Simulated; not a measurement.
# C₃H₈O₂: a ladder of functionals and wavefunction methods

Aim: compute C₃H₈O₂ with functionals from several rungs and with coupled cluster. The yardstick is the atomisation energy at the CCSD(T) limit.

Program: an electronic-structure code, Gaussian basis. Level of theory: functionals in def2-TZVPP, the program's frozen cores in correlated methods. These are calculated values, not measurements.

Levels to be run: LDA (SPW92), PBE-D4, revPBE-D4, BLYP-D4, r2SCAN-D4, B97M-V, PBE0-D4, B3LYP-D4, r2SCANh-D4, r2SCAN0-D4, HSE06-D4, BHLYP-D4, CAM-B3LYP-D4, LC-ωPBE, ωB97X-V, ωB97M-V, B2PLYP, PBE-QIDH; CCSD(T)/def2-SVP; CCSD(T)/def2-TZVPP; MP2/def2-QZVPP; extrapolation to the limit; RPA on PBE.

## Step 1: Structure used throughout

All runs share one geometry, relaxed beforehand with PBE0-D4 in a triple-zeta def2 set.

SMILES `CC(O)CO`, 13 atoms, charge 0, spin multiplicity 1.

Atoms are counted from 1 here; the program's logs count them from 0.

Bond lengths: C1–C2 1.509 Å, C1–H6 1.091 Å, C1–H7 1.093 Å, C1–H8 1.092 Å, C2–O3 1.411 Å, C2–C4 1.513 Å, C2–H9 1.102 Å, O3–H10 0.964 Å, C4–O5 1.417 Å, C4–H11 1.098 Å, C4–H12 1.098 Å, O5–H13 0.959 Å. Angles: C2–C1–H6 110.0°, C2–C1–H7 110.4°, C2–C1–H8 111.0°, H6–C1–H7 108.1°, H6–C1–H8 108.4°, H7–C1–H8 108.9°, C1–C2–O3 108.2°, C1–C2–C4 112.0°, C1–C2–H9 109.5°, O3–C2–C4 109.9°, O3–C2–H9 109.7°, C4–C2–H9 107.6°, C2–O3–H10 106.2°, C2–C4–O5 107.0°, C2–C4–H11 108.9°, C2–C4–H12 110.0°, O5–C4–H11 111.0°, O5–C4–H12 111.1° and more.

As a file:

```tsv
atom	x (Å)	y (Å)	z (Å)
C1	-1.4347	0.4773	0.6101
C2	-0.1194	0.5195	-0.1284
O3	0.7831	1.3039	0.6216
C4	0.4556	-0.8639	-0.3412
O5	1.7032	-0.6976	-0.9931
H6	-1.8128	1.4898	0.7573
H7	-1.3056	0.0169	1.5927
H8	-2.1800	-0.0908	0.0489
H9	-0.2700	0.9731	-1.1210
H10	1.6504	1.1709	0.2230
H11	0.5839	-1.3497	0.6351
H12	-0.2313	-1.4670	-0.9494
H13	2.1982	-1.5172	-0.9410
```

## Step 2: LDA

This LDA is Slater exchange with PW92 correlation.

Input file in.yaml:

```yaml
crystal:
  periodic: [false, false, false]
  atoms:
    - {symbol: C, position_ang: [-1.434713, 0.477257, 0.610102]}
    - {symbol: C, position_ang: [-0.119404, 0.519520, -0.128375]}
    - {symbol: O, position_ang: [0.783053, 1.303946, 0.621607]}
    - {symbol: C, position_ang: [0.455622, -0.863921, -0.341178]}
    - {symbol: O, position_ang: [1.703223, -0.697602, -0.993087]}
    - {symbol: H, position_ang: [-1.812777, 1.489760, 0.757301]}
    - {symbol: H, position_ang: [-1.305635, 0.016922, 1.592665]}
    - {symbol: H, position_ang: [-2.180038, -0.090792, 0.048928]}
    - {symbol: H, position_ang: [-0.270023, 0.973109, -1.120966]}
    - {symbol: H, position_ang: [1.650447, 1.170864, 0.223022]}
    - {symbol: H, position_ang: [0.583941, -1.349715, 0.635102]}
    - {symbol: H, position_ang: [-0.231316, -1.466968, -0.949441]}
    - {symbol: H, position_ang: [2.198220, -1.517180, -0.940979]}
basis:
  gaussian: {orbitals: def2-TZVPP}
hamiltonian: {xc: lda}
output: {orbitals: {seedname: orbitals}}
```

On the command line:

```console
dft run in.yaml --threads 4 --pin off --events-out ev --progress --plain --max-ram 10444MiB
```

The runs that follow: PBE-D4 (GGA); revPBE-D4 (GGA); BLYP-D4 (GGA); r2SCAN-D4 (meta-GGA); B97M-V (meta-GGA); PBE0-D4 (hybrid); B3LYP-D4 (hybrid); r2SCANh-D4 (hybrid); r2SCAN0-D4 (hybrid); HSE06-D4 (hybrid); BHLYP-D4 (hybrid); CAM-B3LYP-D4 (range-separated); LC-ωPBE (range-separated); ωB97X-V (range-separated); ωB97M-V (range-separated); B2PLYP (double hybrid); PBE-QIDH (double hybrid); CCSD(T) in def2-SVP; CCSD(T) in def2-TZVPP; MP2 in def2-QZVPP; RPA on PBE orbitals.

Before running them: what should the planned runs give, taken together? Wanted: atomisation energy, CCSD(T)/CBS; farthest beyond LDA; mean size of error, GGA; mean size of error, meta-GGA; mean size of error, hybrid; mean size of error, range-separated; mean size of error, double hybrid; gap, smallest and largest; T1 diagnostic.

**Answer**, as computed:

| quantity | value |
| --- | --- |
| atomisation energy, CCSD(T)/CBS | 5059.1 kJ/mol |
| functionals within 25.3 kJ/mol (0.5 %) | BLYP-D4, r2SCAN-D4, B97M-V, PBE0-D4, B3LYP-D4, HSE06-D4, CAM-B3LYP-D4, LC-ωPBE, ωB97X-V, ωB97M-V |
| farthest beyond LDA | BHLYP-D4 (-179.1 kJ/mol) |
| mean size of error, GGA | 51.2 kJ/mol |
| mean size of error, meta-GGA | 10.9 kJ/mol |
| mean size of error, hybrid | 53.7 kJ/mol |
| mean size of error, range-separated | 10.2 kJ/mol |
| mean size of error, double hybrid | 51.4 kJ/mol |
| gap, smallest and largest | 5.84 eV (BLYP-D4), 13.41 eV (LC-ωPBE) |
| T1 diagnostic | 0.0100 |
| triples share of the correlation energy | 3.6 % |

In words: LDA overbinds by 770.7 kJ/mol (15 %). PBE-D4 misses by +101.4 kJ/mol. Double hybrids carry the basis error of their MP2 part in triple zeta, and no dispersion term here, so their miss is partly the set-up's. The rungs range-separated, meta-GGA miss on average by less than the doubt on the reference (25.3 kJ/mol), so they tie. The reference freezes the cores and leaves out relativity and excitations past (T), so misses under about 25.3 kJ/mol can't be ranked. Hartree-Fock recovers 72 % of the binding; the rest is correlation. CCSD(T) in def2-SVP is off by -245.3 kJ/mol, so the small basis spoils what the method gains. The gap grows from 5.8 to 13.4 eV across the functionals, mostly with the share of exact exchange. Against the measured enthalpy of formation, CCSD(T)/CBS is off by +1.0 kJ/mol and PBE-D4 by -100.4 kJ/mol. Left out at every level are anharmonicity, which would lower the calculated values a little, and the spin-orbit lowering of the C, O atoms, which would raise them a little; core-valence correlation, missing in the reference, would lower it.

**Sources of the measured values.**

From CRC Handbook of Chemistry and Physics, for the gas of C3H8O2 at 298.15 K: enthalpy of formation -429.8 kJ/mol.

Run times: 23 of the runs behind this (inputs of 13 atoms) needed 1.2 s to 3.8 min of wall time each (median 4.5 s), on 4 threads of Arm Neoverse V2. Among them: BLYP-D4/def2-TZVPP single point, 2 s; PBE-D4/def2-TZVPP single point, 2.6 s; B3LYP-D4/def2-TZVPP single point, 4.2 s; r2SCANh-D4/def2-TZVPP single point, 4.8 s; wB97M-V/def2-TZVPP single point, 11 s; CCSD(T)/def2-TZVPP single point, 3.8 min. Each time covers all that its run computed. The hosts were shared, so the times are rough. The program was a development build.
